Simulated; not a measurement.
Property card for Ir

Ir:
Space group Fm-3m (No. 225); a = b = c = 3.835 Å, α = β = γ = 90.00°

```csv
atom,site,symmetry,x,y,z
Ir,4a,m-3m,0.0000,0.0000,0.0000
```
(The calculation used a cell of 1 atom; values per cell refer to that cell.)

Space group Fm-3m (No. 225), fcc (Cu type); conventional cell a = b = c = 3.835 Å, α = β = γ = 90.00°.

Method: the unnamed program at the r²SCAN+D4 level (PAW). The cell and atoms are relaxed at this level. Other levels are named where they apply.

### Cell and energy

- Volume per atom: 14.10 Å³
- Density: 22.63 g/cm³

### Electronic structure

- Electronic character = metallic (no gap)
- Density of states at the Fermi level = 0.85 states/eV per atom (mean over ±0.08 eV)

### Mechanics

Bulk modulus (Birch–Murnaghan fit): 386 GPa
Pressure derivative B′: 5.0
Elastic constants (relaxed ions, GPa): C11 = 649, C12 = 256, C44 = 285
Mechanical stability: stable (all eigenvalues of C positive)
Hill bulk and shear moduli: 387 and 246 GPa
Young's modulus: 609 GPa
Poisson's ratio: 0.24
Debye temperature from the elastic constants: 450 K

Measured values beside these (the calculation is for a static lattice, so differences also hold thermal and zero-point effects unless the basis says static lattice):

| quantity | measured | r²SCAN+D4 | basis and source |
|---|---|---|---|
| a (Å) | 3.831 | 3.835 | static lattice; 0 K; static lattice: zero-point anharmonic expansion removed; as given in Daniel Mejia-Rodriguez, S. B. Trickey, Physical review. B. (2018), arXiv:1807.09216 |
| B₀ (GPa) | 365 | 386 | static lattice; 0 K; corrected for temperature and zero-point phonon effects; as given in H. Levämäki, M. P. J. Punkkinen, K. Kokko et al., Physical Review B (2014), arXiv:1402.3671 |
| C11 (GPa) | 590 | 649 | temperature not stated; as given in Michael J. Mehl, Dimitrios A. Papaconstantopoulos, Physical review. B, Condensed matter (1996), arXiv:mtrl-th/9602003 |
| C12 (GPa) | 249 | 256 | temperature not stated; as given in Michael J. Mehl, Dimitrios A. Papaconstantopoulos, Physical review. B, Condensed matter (1996), arXiv:mtrl-th/9602003 |
| C44 (GPa) | 262 | 285 | temperature not stated; as given in Michael J. Mehl, Dimitrios A. Papaconstantopoulos, Physical review. B, Condensed matter (1996), arXiv:mtrl-th/9602003 |

Symmetry was held in the r²SCAN+D4 relaxation. No spin polarisation was allowed. The pairwise dispersion correction was not fitted to metals. As this level gives no gap, shear constants depend on the k-mesh and smearing (Fermi–Dirac, 0.1 eV here). Spin–orbit coupling is left out wherever it is not named.

Potentials: the later of the program's two PAW sets.
